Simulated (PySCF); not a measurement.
CH$_{2}$F$_{2}$, triplet, at the geometry of the source list (a higher spin typed on purpose: for a closed-shell molecule this is an excited state) (in this run its highest filled SCF level lies above zero, so its values depend strongly on the basis, on diffuse functions most of all); B97-1/3-21G run with PySCF.

PySCF was given this input:
```python
from pyscf import gto, scf, dft

mol = gto.Mole()
mol.atom = '''
    F    -1.066300   -0.744400   -0.067500
    C    -0.002300    0.074600    0.008200
    F     1.109400   -0.676100   -0.088800
    H    -0.008300    0.572800    0.987100
    H    -0.032500    0.773100   -0.839000
'''
mol.basis = '3-21g'
mol.charge = 0
mol.spin = 2
mol.verbose = 4
mol.build()

mf = dft.UKS(mol)
mf.xc = 'b97-1'
mf.kernel()
```

The log (banner, timings and long lists left out):

```
PySCF version 2.14.0

[INPUT] verbose = 4
[INPUT] num. atoms = 5
[INPUT] num. electrons = 26
[INPUT] charge = 0
[INPUT] spin (= nelec alpha-beta = 2S) = 2
[INPUT] symmetry False subgroup None
[INPUT] Mole.unit = angstrom
[INPUT] Symbol           X                Y                Z      unit          X                Y                Z       unit  Magmom
[INPUT]  1 F     -1.066300000000  -0.744400000000  -0.067500000000 AA   -2.015014966624  -1.406712127126  -0.127556513408 Bohr   0.0
[INPUT]  2 C     -0.002300000000   0.074600000000   0.008200000000 AA   -0.004346370086   0.140973568893   0.015495754221 Bohr   0.0
[INPUT]  3 F      1.109400000000  -0.676100000000  -0.088800000000 AA    2.096462162592  -1.277643832818  -0.167807679861 Bohr   0.0
[INPUT]  4 H     -0.008300000000   0.572800000000   0.987100000000 AA   -0.015684726834   1.082435124151   1.865348657558 Bohr   0.0
[INPUT]  5 H     -0.032500000000   0.773100000000  -0.839000000000 AA   -0.061416099048   1.460947266901  -1.585480218510 Bohr   0.0

nuclear repulsion = 77.8198093888014
number of shells = 19
number of NR pGTOs = 51
number of NR cGTOs = 31
basis = 3-21g
ecp = {}

******** <class 'pyscf.dft.uks.UKS'> ********
method = UKS
initial guess = minao
damping factor = 0
level_shift factor = 0
DIIS = <class 'pyscf.scf.diis.CDIIS'>
diis_start_cycle = 1
diis_space = 8
diis_damp = 0
SCF conv_tol = 1e-09
SCF conv_tol_grad = None
SCF max_cycles = 50
direct_scf = True
direct_scf_tol = 1e-13
number electrons alpha = 14  beta = 12
XC library pyscf.dft.libxc version 7.1.2
    S. Lehtola, C. Steigemann, M. J. T. Oliveira, and M. A. L. Marques,  SoftwareX 7, 1–5 (2018)
XC functionals = b97-1
    F. A. Hamprecht, A. J. Cohen, D. J. Tozer, and N. C. Handy,  J. Chem. Phys. 109, 6264 (1998)
radial grids:
    Treutler-Ahlrichs [JCP 102, 346 (1995); DOI:10.1063/1.469408] (M4) radial grids

becke partition: Becke, JCP 88, 2547 (1988); DOI:10.1063/1.454033
pruning grids: <function nwchem_prune>
grids dens level: 3
symmetrized grids: False
atomic radii adjust function: <function treutler_atomic_radii_adjust>
small_rho_cutoff = 0
Set gradient conv threshold to 3.16228e-05
tot grids = 62264
init E= -237.757099489014

cycle= 1 E= -237.166267742241  delta_E= 0.591  |g|= 0.347  |ddm|= 6.15

cycle= 2 E= -237.095460981206  delta_E= 0.0708  |g|= 0.589  |ddm|= 1.04

cycle= 3 E= -237.21683941612  delta_E= -0.121  |g|= 0.0261  |ddm|= 0.506

cycle= 4 E= -237.217120661153  delta_E= -0.000281  |g|= 0.0109  |ddm|= 0.107

cycle= 5 E= -237.217184261987  delta_E= -6.36e-05  |g|= 0.00203  |ddm|= 0.0991

cycle= 6 E= -237.217192488166  delta_E= -8.23e-06  |g|= 0.00106  |ddm|= 0.0456

cycle= 7 E= -237.21719363761  delta_E= -1.15e-06  |g|= 0.000893  |ddm|= 0.0116

cycle= 8 E= -237.217194734016  delta_E= -1.1e-06  |g|= 0.000242  |ddm|= 0.0167

cycle= 9 E= -237.217194911498  delta_E= -1.77e-07  |g|= 4.2e-05  |ddm|= 0.0104

cycle= 10 E= -237.217194915827  delta_E= -4.33e-09  |g|= 1.05e-05  |ddm|= 0.0012

cycle= 11 E= -237.217194917634  delta_E= -1.81e-09  |g|= 8.95e-06  |ddm|= 0.000617

cycle= 12 E= -237.217194923604  delta_E= -5.97e-09  |g|= 5.58e-06  |ddm|= 0.00283

cycle= 13 E= -237.217194925445  delta_E= -1.84e-09  |g|= 2.47e-06  |ddm|= 0.00218

cycle= 14 E= -237.217194925536  delta_E= -9.08e-11  |g|= 5.89e-07  |ddm|= 0.000516

Extra cycle  E= -237.217194925536  delta_E= -2.84e-13  |g|= 7.02e-07  |ddm|= 6.38e-06
converged SCF energy = -237.217194925536  <S^2> = 2.0021949  2S+1 = 3.0014629
```
